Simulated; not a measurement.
# Al₂ (triplet): from Hartree-Fock to the top rungs at distance Al1–Al2 = 4.007 Å, cc-pVTZ

How much of the correlation energy of Al₂ (triplet) does each wave-function method recover here?

The runs use an electronic-structure code, Gaussian basis; cc-pVTZ, core rule «outside noble gas», up to 10 orbitals frozen.

The runs, in order: UHF; CCSD(T) on ROHF; CCSD(T) on UHF; BCCD(T) on ROHF; CISD; CCSDT(Q) on ROHF; CCSDT(Q) on UHF; CASSCF and MRCISD+Q, 4 electrons in 4 orbitals; CASSCF and NEVPT2, 4 electrons in 4 orbitals; CASSCF and MRCISD+Q, 6 electrons in 8 orbitals; CASSCF and NEVPT2, 6 electrons in 8 orbitals; Full CI.

**1. The geometry**

The geometry derives from a PBE0/def2-TZVP stationary point (not a proven minimum). One bond is set to the value named and the two fragments are kept rigid.

2 atoms, charge 0, spin multiplicity 3.

Atoms are counted from 1 here; the program's logs count them from 0.

No contacts short enough for the rule that draws bonds.

In the tables R marks a restricted open-shell determinant and U an unrestricted one; 'pair' is the active space of 4 electrons in 4 orbitals; 'valence' is the active space of 6 electrons in 8 orbitals; energies count from the table's Hartree-Fock row.

**2. UHF**

The input, in.yaml:

```yaml
crystal:
  periodic: [false, false, false]
  atoms:
    - {symbol: Al, position_ang: [0.000000, 0.000000, 0.000000]}
    - {symbol: Al, position_ang: [0.000000, 0.000000, 4.007000]}
basis:
  gaussian: {orbitals: cc-pVTZ}
magnetization: {spin_polarized: true, initial_magnetization: 2}
hamiltonian: {xc: hf}
output: {orbitals: {seedname: orbitals}}
```

Command:

```bash
$ dft run in.yaml --threads 1 --pin off --events-out ev --progress --plain --max-ram 4096MiB --backend cpu
```

Log:

```text
Functional definition: HF
  name "HF"
  cite "Fock, Z. Phys. 61, 126 (1930) doi:10.1007/BF01340294"
  parent pbe
  exchange = exact_x
  correlation = 0
684 factors; their error is unknown
mean field evaluation 1: about -13163.0110 eV, gradient 3.2e0 eV
mean field evaluation 2: about -13163.2288 eV, gradient 1.6e0 eV
mean field evaluation 4: about -13163.3017 eV, gradient 2.8e-1 eV
mean field evaluation 8: about -13163.3044 eV, gradient 5.7e-2 eV
mean field evaluation 16: about -13163.4914 eV, gradient 2.4e-3 eV
mean field evaluation 32: about -13163.8887 eV, gradient 1.7e-5 eV
mean field evaluation 64: about -13163.8638 eV, gradient 1.1e-1 eV
mean field evaluation 96: about -13162.0677 eV, gradient 7.8e0 eV
mean field evaluation 128: about -13163.8796 eV, gradient 2.2e-1 eV
mean field evaluation 160: about -13163.6307 eV, gradient 5.4e-2 eV
mean field evaluation 192: about -13163.6426 eV, gradient 1.9e0 eV
mean field evaluation 224: about -13163.6304 eV, gradient 1.6e-2 eV
mean field evaluation 256: about -13163.8586 eV, gradient 5.4e-1 eV
mean field evaluation 288: about -13163.7319 eV, gradient 2.1e-1 eV
mean field -13163.88869762 eV, -483.7639868334 hartree, gradient 4.1e-6 eV, S^2 2.040647; 10 other end points of the search recorded, 0 dependent functions left out
reference -13163.88869762 eV, -483.7639868334 hartree; 14, 12 occupied and 54, 56 virtual orbitals, 684 factors
Total energy: -13163.88869762 eV, -483.7639868334 hartree
```

Run time: 4.3 s. Hardware: 1 thread of AMD EPYC 7R13, shared host.

From the report: ⟨S²⟩ of the determinant 2.041 (pure triplet: 2.00).

**3. CCSD(T) on ROHF**

The input, in.yaml:

```yaml
crystal:
  periodic: [false, false, false]
  atoms:
    - {symbol: Al, position_ang: [0.000000, 0.000000, 0.000000]}
    - {symbol: Al, position_ang: [0.000000, 0.000000, 4.007000]}
basis:
  gaussian: {orbitals: cc-pVTZ}
magnetization: {spin_polarized: false, initial_magnetization: 2}
correlation: {method: ccsd_t, electrons: outside_noble_gas}
```

Same command.

Log, shortened:

```text
Functional definition: HF
  name "HF"
  cite "Fock, Z. Phys. 61, 126 (1930) doi:10.1007/BF01340294"
  parent pbe
[...]
434 factors; integrals over basis functions are off by at most 1.4e-3 eV
[...]
mean field -13163.69573927 eV, -483.7568957448 hartree, gradient 5.4e-8 eV, S^2 2.000000; 29 other end points of the search recorded, 0 dependent functions left out
[...]
determinant -13163.69573927 eV, -483.7568957448 hartree, with singles and doubles -13166.89468091 eV, -483.8744546817 hartree
determinant -13163.52949619 eV, -483.7507864242 hartree, with singles and doubles -13166.67108117 eV, -483.8662375428 hartree
determinant -13163.41448865 eV, -483.7465599749 hartree, with singles and doubles -13166.55155988 eV, -483.8618452165 hartree
determinant -13163.40179731 eV, -483.7460935769 hartree, with singles and doubles -13166.84744585 eV, -483.8727188252 hartree
[...]
determinant -13163.41448865 eV, -483.7465599749 hartree, with singles and doubles -13166.45582980 eV, -483.8583272010 hartree
determinant -13163.40179731 eV, -483.7460935769 hartree, with singles and doubles -13166.74888563 eV, -483.8690968040 hartree
determinant -13162.71010933 eV, -483.7206745126 hartree, with singles and doubles -13166.27209404 eV, -483.8515750361 hartree
10 core orbitals not correlated: weight in the atoms' cores, before any rotation towards them, 1.000 or more for the frozen orbitals, at most 0.000 for the correlated occupied ones
reference -13163.40179731 eV, -483.7460935769 hartree; 4, 2 occupied and 54, 56 virtual orbitals, 434 factors
second order -2.48842402 eV of doubles, -0.03816184 eV of singles
cycle   1  -2.92057874 eV  change   -6.2e-1 eV  update   1.0e-1
[...]
cycle  13  -3.34708640 eV  change    1.6e-6 eV  update   2.1e-6
perturbative correction -0.22728434 eV, -0.0083525453 hartree
WARN: these amplitudes may be one of several solutions (largest doubles amplitude 0.24, level shift 1.34 eV)
Total energy: -13166.97616805 eV, -483.8774492787 hartree
```

Wall time 22 s (1 thread of AMD EPYC 7R13, shared host).

From the report: correlation -3.5744 eV; T1 0.033; largest double amplitude 0.24. The report flags that the cluster equations may have other roots.

**4. CCSD(T) on UHF**

Edit in.yaml of step 3 so:

```diff
@@ -7,3 +7,3 @@
   gaussian: {orbitals: cc-pVTZ}
-magnetization: {spin_polarized: false, initial_magnetization: 2}
+magnetization: {spin_polarized: true, initial_magnetization: 2}
 correlation: {method: ccsd_t, electrons: outside_noble_gas}
```

Launched as before.

Log, shortened:

```text
Functional definition: HF
  name "HF"
  cite "Fock, Z. Phys. 61, 126 (1930) doi:10.1007/BF01340294"
  parent pbe
[...]
434 factors; integrals over basis functions are off by at most 1.4e-3 eV
[...]
mean field -13163.88902769 eV, -483.7639989631 hartree, gradient 4.9e-6 eV, S^2 2.040647; 30 other end points of the search recorded, 0 dependent functions left out
determinant -13163.88902769 eV, -483.7639989631 hartree, with singles and doubles -13166.89137330 eV, -483.8743331291 hartree
determinant -13163.73371603 eV, -483.7582913648 hartree, with singles and doubles -13166.67328120 eV, -483.8663183924 hartree
determinant -13163.63068606 eV, -483.7545050833 hartree, with singles and doubles -13166.55413842 eV, -483.8619399760 hartree
determinant -13163.49175711 eV, -483.7493995385 hartree, with singles and doubles -13166.85391118 eV, -483.8729564218 hartree
[...]
determinant -13163.63068606 eV, -483.7545050833 hartree, with singles and doubles -13166.46742425 eV, -483.8587532889 hartree
determinant -13163.49175711 eV, -483.7493995385 hartree, with singles and doubles -13166.75527500 eV, -483.8693316090 hartree
determinant -13162.80069643 eV, -483.7240035271 hartree, with singles and doubles -13166.27547818 eV, -483.8516994009 hartree
10 core orbitals not correlated: weight in the atoms' cores, before any rotation towards them, 1.000 or more for the frozen orbitals, at most 0.000 for the correlated occupied ones
reference -13163.88902769 eV, -483.7639989631 hartree; 4, 2 occupied and 54, 56 virtual orbitals, 434 factors
second order -2.08126790 eV of doubles, -0.00000000 eV of singles
cycle   1  -2.91516023 eV  change   -4.2e-6 eV  update   4.3e-6
cycle   2  -2.91516409 eV  change   -3.9e-6 eV  update   3.0e-6
perturbative correction -0.11547859 eV, -0.0042437599 hartree
Total energy: -13166.91967036 eV, -483.8753730271 hartree
```

It took 25 s on 1 thread of AMD EPYC 7R13, shared host.

From the report: ⟨S²⟩ of the determinant 2.041 (pure triplet: 2.00); correlation -3.0306 eV; T1 0.047; largest double amplitude 0.12.

**5. BCCD(T) on ROHF**

The input, in.yaml:

```yaml
crystal:
  periodic: [false, false, false]
  atoms:
    - {symbol: Al, position_ang: [0.000000, 0.000000, 0.000000]}
    - {symbol: Al, position_ang: [0.000000, 0.000000, 4.007000]}
basis:
  gaussian: {orbitals: cc-pVTZ}
magnetization: {spin_polarized: false, initial_magnetization: 2}
correlation: {method: bccd_t, electrons: outside_noble_gas}
```

The command is unchanged.

Log, shortened:

```text
Functional definition: HF
  name "HF"
  cite "Fock, Z. Phys. 61, 126 (1930) doi:10.1007/BF01340294"
  parent pbe
[...]
434 factors; integrals over basis functions are off by at most 1.4e-3 eV
[...]
mean field -13163.69573927 eV, -483.7568957448 hartree, gradient 5.4e-8 eV, S^2 2.000000; 29 other end points of the search recorded, 0 dependent functions left out
[...]
determinant -13163.69573927 eV, -483.7568957448 hartree, with singles and doubles -13166.89468091 eV, -483.8744546817 hartree
determinant -13163.52949619 eV, -483.7507864242 hartree, with singles and doubles -13166.67108117 eV, -483.8662375428 hartree
determinant -13163.41448865 eV, -483.7465599749 hartree, with singles and doubles -13166.55155988 eV, -483.8618452165 hartree
determinant -13163.40179731 eV, -483.7460935769 hartree, with singles and doubles -13166.84744585 eV, -483.8727188252 hartree
[...]
determinant -13163.41448865 eV, -483.7465599749 hartree, with singles and doubles -13166.45582980 eV, -483.8583272010 hartree
determinant -13163.40179731 eV, -483.7460935769 hartree, with singles and doubles -13166.74888563 eV, -483.8690968040 hartree
determinant -13162.71010933 eV, -483.7206745126 hartree, with singles and doubles -13166.27209404 eV, -483.8515750361 hartree
10 core orbitals not correlated: weight in the atoms' cores, before any rotation towards them, 1.000 or more for the frozen orbitals, at most 0.000 for the correlated occupied ones
reference -13163.40179731 eV, -483.7460935769 hartree; 4, 2 occupied and 54, 56 virtual orbitals, 434 factors
second order -2.48842402 eV of doubles, -0.03816184 eV of singles
cycle   1  -3.35094658 eV  change   -3.9e-3 eV  update   5.7e-3
[...]
cycle  11  -3.34673934 eV  change    3.3e-7 eV  update   1.3e-6
perturbative correction -0.22882510 eV, -0.0084091674 hartree
WARN: these amplitudes may be one of several solutions (largest doubles amplitude 0.24, level shift 1.34 eV)
Total energy: -13166.97736175 eV, -483.8774931465 hartree
```

It took 26 s on 1 thread of AMD EPYC 7R13, shared host; peak memory 0.28 GiB.

From the report: correlation -3.5756 eV; largest double amplitude 0.24. The report flags that the cluster equations may have other roots.

**6. CISD**

Edit in.yaml of step 5 so:

```diff
@@ -8,2 +8,2 @@
 magnetization: {spin_polarized: false, initial_magnetization: 2}
-correlation: {method: bccd_t, electrons: outside_noble_gas}
+correlation: {active_space: {ras: {orbitals: [2, 2, 54], electrons: 6, max_holes: 2, max_particles: 2}, fixed_orbitals: true}}
```

Same command.

Log, shortened:

```text
Functional definition: HF
  name "HF"
  cite "Fock, Z. Phys. 61, 126 (1930) doi:10.1007/BF01340294"
  parent pbe
[...]
434 factors; integrals over basis functions are off by at most 1.4e-3 eV
[...]
mean field -13163.69573927 eV, -483.7568957448 hartree, gradient 5.4e-8 eV, S^2 2.000000; 22 other end points of the search recorded, 0 dependent functions left out
reference -13163.69573927 eV, -483.7568957448 hartree; 14, 12 occupied and 54, 56 virtual orbitals, 434 factors
state -13166.61203324 eV, -483.8640675714 hartree
Total energy: -13166.61203324 eV, -483.8640675714 hartree
```

Run time: 6 s. Hardware: 1 thread of AMD EPYC 7R13, shared host.

From the report: 31,000 determinants.

**7. CCSDT(Q) on ROHF**

Edit in.yaml of step 6 so:

```diff
@@ -8,2 +8,2 @@
 magnetization: {spin_polarized: false, initial_magnetization: 2}
-correlation: {active_space: {ras: {orbitals: [2, 2, 54], electrons: 6, max_holes: 2, max_particles: 2}, fixed_orbitals: true}}
+correlation: {method: ccsdt_q, electrons: outside_noble_gas}
```

Command:

```bash
$ dft run in.yaml --threads 2 --pin off --events-out ev --progress --plain --max-ram 24576MiB --backend cuda --devices 0, --max-vram 18GiB
```

Log, shortened:

```text
Functional definition: HF
  name "HF"
  cite "Fock, Z. Phys. 61, 126 (1930) doi:10.1007/BF01340294"
  parent pbe
[...]
726 factors; integrals over basis functions are off by at most 1.7e-7 eV
[...]
mean field -13163.69574451 eV, -483.7568959375 hartree, gradient 3.7e-6 eV, S^2 2.000000; 28 other end points of the search recorded, 0 dependent functions left out
[...]
determinant -13163.69574451 eV, -483.7568959375 hartree, with singles and doubles -13166.89468356 eV, -483.8744547791 hartree
determinant -13163.52951233 eV, -483.7507870173 hartree, with singles and doubles -13166.67109599 eV, -483.8662380875 hartree
determinant -13163.41450527 eV, -483.7465605860 hartree, with singles and doubles -13166.55157230 eV, -483.8618456727 hartree
determinant -13163.40180214 eV, -483.7460937545 hartree, with singles and doubles -13166.84744734 eV, -483.8727188799 hartree
[...]
determinant -13163.41450527 eV, -483.7465605860 hartree, with singles and doubles -13166.45583860 eV, -483.8583275243 hartree
determinant -13163.40180214 eV, -483.7460937545 hartree, with singles and doubles -13166.74888314 eV, -483.8690967124 hartree
determinant -13162.71015440 eV, -483.7206761688 hartree, with singles and doubles -13166.27211192 eV, -483.8515756932 hartree
10 core orbitals not correlated: weight in the atoms' cores, before any rotation towards them, 1.000 or more for the frozen orbitals, at most 0.000 for the correlated occupied ones
reference -13163.40180214 eV, -483.7460937545 hartree; 4, 2 occupied and 54, 56 virtual orbitals, 726 factors
second order -2.48841850 eV of doubles, -0.03816201 eV of singles
cycle   1  -2.92056852 eV  change   -6.2e-1 eV  update   1.1e-1
[...]
cycle  20  -3.66113763 eV  change    6.1e-8 eV  update   2.8e-7
perturbative correction -0.01961032 eV, -0.0007206660 hartree
WARN: these amplitudes may be one of several solutions (largest doubles amplitude 0.34, level shift 1.34 eV)
Total energy: -13167.08255009 eV, -483.8813587468 hartree
```

Wall time 22 s (1 × H100 (card shared with other runs) with 2 threads of AMD EPYC 7R13, shared host); peak host memory 0.87 GiB.

From the report: correlation -3.6807 eV; T1 0.038; largest double amplitude 0.34. The report flags that the cluster equations may have other roots.

**8. CCSDT(Q) on UHF**

Edit in.yaml of step 7 so:

```diff
@@ -7,3 +7,3 @@
   gaussian: {orbitals: cc-pVTZ}
-magnetization: {spin_polarized: false, initial_magnetization: 2}
+magnetization: {spin_polarized: true, initial_magnetization: 2}
 correlation: {method: ccsdt_q, electrons: outside_noble_gas}
```

Launched as before.

Log, shortened:

```text
Functional definition: HF
  name "HF"
  cite "Fock, Z. Phys. 61, 126 (1930) doi:10.1007/BF01340294"
  parent pbe
[...]
726 factors; integrals over basis functions are off by at most 1.7e-7 eV
[...]
mean field -13163.88903294 eV, -483.7639991561 hartree, gradient 5.5e-6 eV, S^2 2.040647; 30 other end points of the search recorded, 0 dependent functions left out
determinant -13163.88903294 eV, -483.7639991561 hartree, with singles and doubles -13166.89137652 eV, -483.8743332476 hartree
determinant -13163.73373164 eV, -483.7582919384 hartree, with singles and doubles -13166.67329577 eV, -483.8663189279 hartree
determinant -13163.63070237 eV, -483.7545056827 hartree, with singles and doubles -13166.55414997 eV, -483.8619404004 hartree
determinant -13163.49176228 eV, -483.7493997286 hartree, with singles and doubles -13166.85391204 eV, -483.8729564532 hartree
[...]
determinant -13163.63070237 eV, -483.7545056827 hartree, with singles and doubles -13166.46743294 eV, -483.8587536085 hartree
determinant -13163.49176228 eV, -483.7493997286 hartree, with singles and doubles -13166.75527227 eV, -483.8693315086 hartree
determinant -13162.80074516 eV, -483.7240053177 hartree, with singles and doubles -13166.27549630 eV, -483.8517000668 hartree
10 core orbitals not correlated: weight in the atoms' cores, before any rotation towards them, 1.000 or more for the frozen orbitals, at most 0.000 for the correlated occupied ones
reference -13163.88903294 eV, -483.7639991561 hartree; 4, 2 occupied and 54, 56 virtual orbitals, 726 factors
second order -2.08126854 eV of doubles, -0.00000000 eV of singles
cycle   1  -2.57860369 eV  change   -5.0e-1 eV  update   9.2e-2
[...]
cycle  25  -3.15498132 eV  change    3.2e-7 eV  update   2.4e-7
perturbative correction -0.03163566 eV, -0.0011625892 hartree
Total energy: -13167.07564992 eV, -483.8811051702 hartree
```

It took 53 s on 1 × H100 (card shared with other runs) with 2 threads of AMD EPYC 7R13, shared host; peak host memory 0.87 GiB.

From the report: ⟨S²⟩ of the determinant 2.041 (pure triplet: 2.00); correlation -3.1866 eV; T1 0.129; largest double amplitude 0.42.

**9. CASSCF and MRCISD+Q, 4 electrons in 4 orbitals**

The input, in.yaml:

```yaml
crystal:
  periodic: [false, false, false]
  atoms:
    - {symbol: Al, position_ang: [0.000000, 0.000000, 0.000000]}
    - {symbol: Al, position_ang: [0.000000, 0.000000, 4.007000]}
basis:
  gaussian: {orbitals: cc-pVTZ}
magnetization: {spin_polarized: false, initial_magnetization: 2}
correlation: {method: fic_mrcisd_q, electrons: outside_noble_gas, active_space: {window: {electrons: 4, orbitals: 4}}}
```

Same command.

Log, shortened:

```text
Functional definition: HF
  name "HF"
  cite "Fock, Z. Phys. 61, 126 (1930) doi:10.1007/BF01340294"
  parent pbe
[...]
434 factors; integrals over basis functions are off by at most 1.4e-3 eV
[...]
mean field -13163.69573927 eV, -483.7568957448 hartree, gradient 3.0e-6 eV, S^2 2.000000; 21 other end points of the search recorded, 0 dependent functions left out
reference -13163.41448865 eV, -483.7465599749 hartree; 14, 12 occupied and 54, 56 virtual orbitals, 434 factors
state -13164.06665955 eV, -483.7705268138 hartree
contracted CI cycle   1: correlation 0.00000000 eV, 0.0000000000 hartree, residual 8.56e0 eV
contracted CI cycle   2: correlation -2.39179935 eV, -0.0878970049 hartree, residual 2.04e0 eV
contracted CI cycle   3: correlation -2.53946687 eV, -0.0933236863 hartree, residual 6.57e-1 eV
contracted CI cycle   4: correlation -2.55616518 eV, -0.0939373377 hartree, residual 2.84e-1 eV
[...]
contracted CI cycle   7: correlation -2.57031954 eV, -0.0944575008 hartree, residual 8.18e-2 eV
contracted CI cycle   8: correlation -2.57053511 eV, -0.0944654231 hartree, residual 3.52e-2 eV
contracted CI cycle   9: correlation -2.57057501 eV, -0.0944668893 hartree, residual 1.48e-2 eV
contracted CI cycle  10: correlation -2.57058154 eV, -0.0944671291 hartree, residual 5.58e-3 eV
contracted CI cycle  11: correlation -2.57058248 eV, -0.0944671637 hartree, residual 2.08e-3 eV
contracted CI cycle  12: correlation -2.57058263 eV, -0.0944671692 hartree, residual 9.45e-4 eV
contracted CI cycle  13: correlation -2.57058267 eV, -0.0944671707 hartree, residual 5.55e-4 eV
state -13164.06044884 eV, -483.7702985741 hartree; corrected -13166.96567768 eV, -483.8770637648 hartree
state -13164.06044884 eV, -483.7702985741 hartree; corrected -13166.96567768 eV, -483.8770637648 hartree
WARN: the results are in doubt because another end's mean lies 0.006 eV lower, and its corrected mean 0.002 eV higher
Total energy: -13166.96567768 eV, -483.8770637648 hartree
In doubt: another end's mean lies 0.006 eV lower, and its corrected mean 0.002 eV higher
```

Wall time 18 s (1 × H100 (card shared with other runs) with 2 threads of AMD EPYC 7R13, shared host); peak host memory 0.81 GiB.

From the report: 36 determinants; active occupations 1.94, 1.00, 1.00, 0.06. Mind the lines of doubt at the end of the log.

**10. CASSCF and NEVPT2, 4 electrons in 4 orbitals**

Edit in.yaml of step 9 so:

```diff
@@ -8,2 +8,2 @@
 magnetization: {spin_polarized: false, initial_magnetization: 2}
-correlation: {method: fic_mrcisd_q, electrons: outside_noble_gas, active_space: {window: {electrons: 4, orbitals: 4}}}
+correlation: {method: sc_nevpt2, electrons: outside_noble_gas, active_space: {window: {electrons: 4, orbitals: 4}}}
```

Command:

```bash
$ dft run in.yaml --threads 1 --pin off --events-out ev --progress --plain --max-ram 4096MiB --backend cpu
```

Log, shortened:

```text
Functional definition: HF
  name "HF"
  cite "Fock, Z. Phys. 61, 126 (1930) doi:10.1007/BF01340294"
  parent pbe
[...]
434 factors; integrals over basis functions are off by at most 1.4e-3 eV
[...]
mean field -13163.69573927 eV, -483.7568957448 hartree, gradient 2.5e-6 eV, S^2 2.000000; 21 other end points of the search recorded, 0 dependent functions left out
reference -13163.41448865 eV, -483.7465599749 hartree; 14, 12 occupied and 54, 56 virtual orbitals, 434 factors
state -13164.06665955 eV, -483.7705268138 hartree
state -13164.06665955 eV, -483.7705268138 hartree; corrected -13165.99237475 eV, -483.8412955418 hartree
state -13164.06044884 eV, -483.7702985741 hartree
state -13164.06044884 eV, -483.7702985741 hartree; corrected -13166.00135303 eV, -483.8416254876 hartree
state -13164.06044884 eV, -483.7702985741 hartree; corrected -13166.00135303 eV, -483.8416254876 hartree
WARN: the results are in doubt because another end's mean lies 0.006 eV lower, and its corrected mean 0.009 eV higher
Total energy: -13166.00135303 eV, -483.8416254876 hartree
In doubt: another end's mean lies 0.006 eV lower, and its corrected mean 0.009 eV higher
```

Wall time 19 s (1 thread of AMD EPYC 7R13, shared host).

From the report: 36 determinants; active occupations 1.94, 1.00, 1.00, 0.06. Mind the lines of doubt at the end of the log.

[end of part 1 of 2]
